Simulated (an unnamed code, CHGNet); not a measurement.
# hcp Ti, elastic constant C11

Reference value: 176 GPa (measured, 4 K, zero-point motion not removed; as tabulated in Ferrari et al. (2019), arXiv:1905.01197).

| level (code) | value (GPa) | cell (Å³/atom) |
|---|---|---|
| CHGNet-r²SCAN | 156 | 17.38 |
| LDA (unnamed code) | 185 | 16.10 |
| BLYP (unnamed code) | … | 17.79 |
| PBE (unnamed code) | 176 | 17.39 |
| PBEsol (unnamed code) | 184 | 16.73 |
| revPBE (unnamed code) | … | 17.76 |
| RPBE (unnamed code) | … | 17.90 |
| PBE-D3(BJ) (unnamed code) | 189 | 16.51 |
| r²SCAN (unnamed code) | 188 | 17.31 |
| r²SCAN+rVV10 (unnamed code) | 190 | 17.17 |
| HSE06 (unnamed code) | 221 | 17.19 |

### Question
Complete the blanks.

### Answer

- BLYP (unnamed code), value (GPa): 164
- revPBE (unnamed code), value (GPa): 171
- RPBE (unnamed code), value (GPa): 169

Differences against the reference: CHGNet-r²SCAN -11.4 %, LDA +5.1 %, BLYP -6.8 %, PBE 0.0 %, PBEsol +4.5 %, revPBE -2.8 %, RPBE -4.0 %, PBE-D3(BJ) +7.4 %, r²SCAN +6.8 %, r²SCAN+rVV10 +8.0 %, HSE06 +26 %.

Once the reference is moved by up to 3.3 % (a margin picked here for doubts on the reference and the settings, and for temperature and zero-point motion) and values within 1.7 % count as equal, the nearest can be PBE (0.0 %), revPBE (-2.8 %), RPBE (-4.0 %), PBEsol (+4.5 %) or LDA (+5.1 %). Of all the levels in the table, HSE06 (+26 %) lies farthest from the reference. Within 20 %: CHGNet-r²SCAN, LDA, BLYP, PBE, PBEsol, revPBE, RPBE, PBE-D3(BJ), r²SCAN, r²SCAN+rVV10.

The reference isn't brought to a static lattice, while the calculations are for one, so the differences are not the levels' errors alone. The crystal itself was run without spin with LDA, BLYP, PBE, PBEsol, revPBE, RPBE, PBE-D3(BJ), r²SCAN, r²SCAN+rVV10, HSE06; a magnetic state was not tried in these runs. PBE-D3(BJ): the dispersion coefficients are held fixed in the derivatives. HSE06: hybrids on metals are sensitive to the k mesh. HSE06: the run warned that the count of filled bands differs between k points. Each level is taken at its own relaxed cell. Cutoffs and k meshes differ between the levels. The unnamed code's density-functional and Hartree–Fock values are scalar-relativistic unless marked +SOC, with PAW data made under PBE.

Machine-learned potentials (CHGNet-r²SCAN) are trained on DFT data: a solid inside that data is no test of them.

Differences are worked out from the printed values.
